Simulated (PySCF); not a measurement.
All values below come from PBE0-D4/def2-TZVP // PBE0-D4/def2-SVP in PySCF.

```python
import json, numpy as np
from pyscf import gto, dft
from fastk import lowrank_exchange
atoms = """
C     -0.338738     0.049782     0.009040
O      0.967302     0.238040    -0.450486
H     -0.473524     0.325620     1.073845
H     -0.703714    -0.988700    -0.119047
H     -0.999352     0.701816    -0.581859
H      1.550466    -0.328916     0.062563
"""
def scf(charge, spin, dm0=None):
    mol = gto.M(atom=atoms, basis='def2-tzvp', ecp={}, charge=charge, spin=spin, verbose=4, max_memory=10080)
    mf = dft.KS(mol, xc='pbe0').density_fit(auxbasis="def2-universal-jkfit")
    mf.disp = 'd4'
    mf.grids.level = 3
    mf.conv_tol = 1e-8
    mf.max_cycle = 60
    mf.kernel(dm0)
    if not mf.converged:
        mf = mf.newton().run(mf.mo_coeff, mf.mo_occ).undo_soscf()
    return mf
mf = scf(0, 0)
lowrank_exchange(mf)  # same exchange matrices as the stock routine, built faster for response steps
e, occ = np.ravel(mf.mo_energy), np.ravel(mf.mo_occ)
ev = 27.211386245988
occupied, empty = np.sort(e[occ > 0]) * ev, np.sort(e[occ == 0]) * ev
print("highest occupied levels (eV):", np.round(occupied[-6:], 3))
print("lowest empty levels (eV):", np.round(empty[:6], 3))
res = dict(converged=bool(mf.converged), energy=mf.e_tot, dispersion=float(mf.get_dispersion()) if mf.do_disp() else 0.0, nlc=bool(mf.do_nlc()), nao=mf.mol.nao, cycles=mf.cycles,
           occupied=occupied[-8:].tolist(), empty=empty[:8].tolist(), dipole=mf.dip_moment().tolist(), s2=float(mf.spin_square()[0]),
           mulliken=mf.mulliken_pop(verbose=3)[1].tolist(), meta_lowdin=mf.mulliken_meta(verbose=3)[1].tolist())
mf.grids = dft.gen_grid.Grids(mf.mol).set(level=1).build()  # coarser grid for the response steps
for singlet, n in ((True, 6), (False, 3)):
    td = mf.TDA(); td.singlet = singlet; td.nstates = n; td.conv_tol = 1e-4; td.kernel(); td.analyze(verbose=3)
    res["singlets" if singlet else "triplets"] = dict(e=(td.e * ev).tolist(), converged=np.ravel(td.converged).tolist(), f=td.oscillator_strength().tolist() if singlet else None)
dm = mf.make_rdm1()
res["vertical"] = []
for charge, spin in [(1, 1)]:
    ion = scf(charge, spin, np.array([dm / 2, dm / 2]) if dm.ndim == 2 else dm.sum(0))
    res["vertical"].append(dict(charge=charge, spin=spin, energy=ion.e_tot, converged=bool(ion.converged), s2=float(ion.spin_square()[0]), homo=float(np.ravel(ion.mo_energy)[np.ravel(ion.mo_occ) > 0].max() * ev)))
json.dump(res, open("result.json", "w"))
```

Output (fastk is a local helper that only speeds up exchange builds; the second block of atomic charges is the meta-Löwdin one):

```
nuclear repulsion = 40.495663518422
number of shells = 38
number of NR pGTOs = 124
number of NR cGTOs = 86
basis = def2-tzvp
ecp = {}

******** <class 'pyscf.df.df_jk.DFRKS'> ********
method = DFRKS
initial guess = minao
damping factor = 0
level_shift factor = 0
DIIS = <class 'pyscf.scf.diis.CDIIS'>
diis_start_cycle = 1
diis_space = 8
diis_damp = 0
SCF conv_tol = 1e-08
SCF conv_tol_grad = None
SCF max_cycles = 60
direct_scf = False
XC library pyscf.dft.libxc version 7.1.2
    S. Lehtola, C. Steigemann, M. J. T. Oliveira, and M. A. L. Marques,  SoftwareX 7, 1–5 (2018)
XC functionals = pbe0
    C. Adamo and V. Barone,  J. Chem. Phys. 110, 6158 (1999)
    M. Ernzerhof and G. E. Scuseria,  J. Chem. Phys. 110, 5029 (1999)
radial grids:
    Treutler-Ahlrichs [JCP 102, 346 (1995); DOI:10.1063/1.469408] (M4) radial grids

becke partition: Becke, JCP 88, 2547 (1988); DOI:10.1063/1.454033
grids dens level: 3
symmetrized grids: False
small_rho_cutoff = 0
Initial guess from minao.
tot grids = 67432
******** <class 'pyscf.df.df.DF'> ********
auxbasis = def2-universal-jkfit
Calc dispersion correction with DFTD4.
Parameters: xc=pbe0, atm=True
init E= -115.643940803536
  HOMO = -0.358328784620557  LUMO = 0.0013104434035327  gap/eV = 9.78628
cycle= 1 E= -115.575085149923  delta_E= 0.0689  |g|= 0.59  |ddm|= 1.51
  HOMO = -0.161194519402631  LUMO = 0.0542847747594983  gap/eV = 5.86349
cycle= 2 E= -115.501798066111  delta_E= 0.0733  |g|= 0.877  |ddm|= 0.879
  HOMO = -0.290878056025061  LUMO = 0.0383222909718306  gap/eV = 8.95800
cycle= 3 E= -115.637856190619  delta_E= -0.136  |g|= 0.0433  |ddm|= 0.553
  HOMO = -0.29027647971439  LUMO = 0.0399809152938175  gap/eV = 8.98676
cycle= 4 E= -115.638153814968  delta_E= -0.000298  |g|= 0.0178  |ddm|= 0.0285
  HOMO = -0.2892190703074  LUMO = 0.0404292405582503  gap/eV = 8.97019
cycle= 5 E= -115.638221835246  delta_E= -6.8e-05  |g|= 0.00462  |ddm|= 0.0118
  HOMO = -0.289764745422502  LUMO = 0.0401803021534981  gap/eV = 8.97826
cycle= 6 E= -115.638226414413  delta_E= -4.58e-06  |g|= 0.000311  |ddm|= 0.00278
  HOMO = -0.289752862973184  LUMO = 0.0402036417305389  gap/eV = 8.97857
cycle= 7 E= -115.638226438183  delta_E= -2.38e-08  |g|= 7.42e-05  |ddm|= 0.000304
  HOMO = -0.289760781347702  LUMO = 0.0401968473007024  gap/eV = 8.97860
cycle= 8 E= -115.638226439648  delta_E= -1.46e-09  |g|= 9.19e-06  |ddm|= 6.58e-05
  HOMO = -0.289758477125503  LUMO = 0.040198096370375  gap/eV = 8.97858
Extra cycle  E= -115.638226439657  delta_E= -9.27e-12  |g|= 6.8e-06  |ddm|= 9.1e-06
converged SCF energy = -115.638226439657
highest occupied levels (eV): [-19.052 -14.371 -12.316 -12.033  -9.503  -7.885]
lowest empty levels (eV): [1.094 2.195 3.453 3.548 4.143 6.214]
Calc dispersion correction with DFTD4.
Parameters: xc=pbe0, atm=True
Dipole moment(X, Y, Z, Debye): -0.30606, -1.05644,  1.22471
 ** Mulliken atomic charges  **
charge of    0C =     -0.19709
charge of    1O =     -0.45197
charge of    2H =      0.10646
charge of    3H =      0.10646
charge of    4H =      0.12655
charge of    5H =      0.30959
 ** Mulliken atomic charges  **
charge of    0C =     -0.11972
charge of    1O =     -0.53084
charge of    2H =      0.09357
charge of    3H =      0.09357
charge of    4H =      0.12375
charge of    5H =      0.33966
tot grids = 20248

******** <class 'pyscf.tdscf.rks.TDA'> for <class 'pyscf.df.df_jk.DFRKS'> ********
nstates = 6 singlet
deg_eia_thresh = 1.000e-03
wfnsym = None
conv_tol = 0.0001
eigh lindep = 1e-12
eigh level_shift = 0
eigh max_cycle = 100

Excitation energies (eV)
[ 7.20715455  8.65109283  8.98148811  9.71165333 10.0970318  10.24623011]

** Singlet excitation energies and oscillator strengths **
Excited State   1:      7.20715 eV    172.03 nm  f=0.0001
Excited State   2:      8.65109 eV    143.32 nm  f=0.0689
Excited State   3:      8.98149 eV    138.04 nm  f=0.0019
Excited State   4:      9.71165 eV    127.67 nm  f=0.0110
Excited State   5:     10.09703 eV    122.79 nm  f=0.0470
Excited State   6:     10.24623 eV    121.00 nm  f=0.0162

******** <class 'pyscf.tdscf.rks.TDA'> for <class 'pyscf.df.df_jk.DFRKS'> ********
nstates = 3 triplet
deg_eia_thresh = 1.000e-03
wfnsym = None
conv_tol = 0.0001
eigh lindep = 1e-12
eigh level_shift = 0
eigh max_cycle = 100

Excitation energies (eV)
[6.78649457 8.1867167  8.45449455]

** Triplet excitation energies and oscillator strengths **
Excited State   1:      6.78649 eV    182.69 nm  f=0.0000
Excited State   2:      8.18672 eV    151.45 nm  f=0.0000
Excited State   3:      8.45449 eV    146.65 nm  f=0.0000

nuclear repulsion = 40.495663518422
number of shells = 38
number of NR pGTOs = 124
number of NR cGTOs = 86
basis = def2-tzvp
ecp = {}

******** <class 'pyscf.df.df_jk.DFUKS'> ********
method = DFUKS
initial guess = minao
damping factor = 0
level_shift factor = 0
DIIS = <class 'pyscf.scf.diis.CDIIS'>
diis_start_cycle = 1
diis_space = 8
diis_damp = 0
SCF conv_tol = 1e-08
SCF conv_tol_grad = None
SCF max_cycles = 60
direct_scf = False
number electrons alpha = 9  beta = 8
XC library pyscf.dft.libxc version 7.1.2
    S. Lehtola, C. Steigemann, M. J. T. Oliveira, and M. A. L. Marques,  SoftwareX 7, 1–5 (2018)
XC functionals = pbe0
    C. Adamo and V. Barone,  J. Chem. Phys. 110, 6158 (1999)
    M. Ernzerhof and G. E. Scuseria,  J. Chem. Phys. 110, 5029 (1999)
radial grids:
    Treutler-Ahlrichs [JCP 102, 346 (1995); DOI:10.1063/1.469408] (M4) radial grids

becke partition: Becke, JCP 88, 2547 (1988); DOI:10.1063/1.454033
grids dens level: 3
symmetrized grids: False
small_rho_cutoff = 0
tot grids = 67432
******** <class 'pyscf.df.df.DF'> ********
auxbasis = def2-universal-jkfit
Calc dispersion correction with DFTD4.
Parameters: xc=pbe0, atm=True
init E= -115.637831965601
  alpha nocc = 9  HOMO = -0.289760887655696  LUMO = 0.0401972300141473
  beta  nocc = 8  HOMO = -0.349221847826868  LUMO = -0.289760887655692

WARN: HOMO -0.289760887655696 >= LUMO -0.289760887655692

cycle= 1 E= -115.166170723508  delta_E= 0.472  |g|= 0.409  |ddm|= 0.528
  alpha nocc = 9  HOMO = -0.724310243057265  LUMO = -0.264858989170065
  beta  nocc = 8  HOMO = -0.717602804356115  LUMO = -0.633347622383955
  HOMO = -0.717602804356  LUMO = -0.633347622384  gap/eV = 2.29270
cycle= 2 E= -115.06671798324  delta_E= 0.0995  |g|= 0.697  |ddm|= 0.525
  alpha nocc = 9  HOMO = -0.700882436469049  LUMO = -0.217712376985201
  beta  nocc = 8  HOMO = -0.688572838705475  LUMO = -0.533603306267381
  HOMO = -0.688572838705  LUMO = -0.533603306267  gap/eV = 4.21694
cycle= 3 E= -115.237319983385  delta_E= -0.171  |g|= 0.101  |ddm|= 0.302
  alpha nocc = 9  HOMO = -0.673982464938801  LUMO = -0.207884818568214
  beta  nocc = 8  HOMO = -0.663176174702475  LUMO = -0.509419315125502
  HOMO = -0.663176174702  LUMO = -0.509419315126  gap/eV = 4.18394
cycle= 4 E= -115.24153295763  delta_E= -0.00421  |g|= 0.0274  |ddm|= 0.0626
  alpha nocc = 9  HOMO = -0.674827239457192  LUMO = -0.207009991749214
  beta  nocc = 8  HOMO = -0.664150669363938  LUMO = -0.502293569304271
  HOMO = -0.664150669364  LUMO = -0.502293569304  gap/eV = 4.40436
cycle= 5 E= -115.24202499642  delta_E= -0.000492  |g|= 0.00885  |ddm|= 0.0213
  alpha nocc = 9  HOMO = -0.67432776408644  LUMO = -0.207912777704834
  beta  nocc = 8  HOMO = -0.663946646334356  LUMO = -0.501704134435386
  HOMO = -0.663946646334  LUMO = -0.501704134435  gap/eV = 4.41484
cycle= 6 E= -115.242078356043  delta_E= -5.34e-05  |g|= 0.00409  |ddm|= 0.00797
  alpha nocc = 9  HOMO = -0.674468897303663  LUMO = -0.208206196379848
  beta  nocc = 8  HOMO = -0.664174986615148  LUMO = -0.501718188830822
  HOMO = -0.664174986615  LUMO = -0.501718188831  gap/eV = 4.42067
cycle= 7 E= -115.242088346453  delta_E= -9.99e-06  |g|= 0.000677  |ddm|= 0.00337
  alpha nocc = 9  HOMO = -0.674389938843233  LUMO = -0.208324347793496
  beta  nocc = 8  HOMO = -0.66411946741356  LUMO = -0.501696167813485
  HOMO = -0.664119467414  LUMO = -0.501696167813  gap/eV = 4.41976
cycle= 8 E= -115.242088824749  delta_E= -4.78e-07  |g|= 8.39e-05  |ddm|= 0.000974
  alpha nocc = 9  HOMO = -0.674396835043436  LUMO = -0.208306824521191
  beta  nocc = 8  HOMO = -0.664120257613117  LUMO = -0.501690059637127
  HOMO = -0.664120257613  LUMO = -0.501690059637  gap/eV = 4.41995
cycle= 9 E= -115.242088833382  delta_E= -8.63e-09  |g|= 4.58e-05  |ddm|= 0.000129
  alpha nocc = 9  HOMO = -0.67438897876836  LUMO = -0.208316004884963
  beta  nocc = 8  HOMO = -0.6641143732197  LUMO = -0.501699598372593
  HOMO = -0.66411437322  LUMO = -0.501699598373  gap/eV = 4.41953
Extra cycle  E= -115.242088833037  delta_E= 3.45e-10  |g|= 6.29e-05  |ddm|= 5.59e-05
converged SCF energy = -115.242088833037  <S^2> = 0.75509317  2S+1 = 2.0050867
```

Cost: around 19 core-seconds (rough).
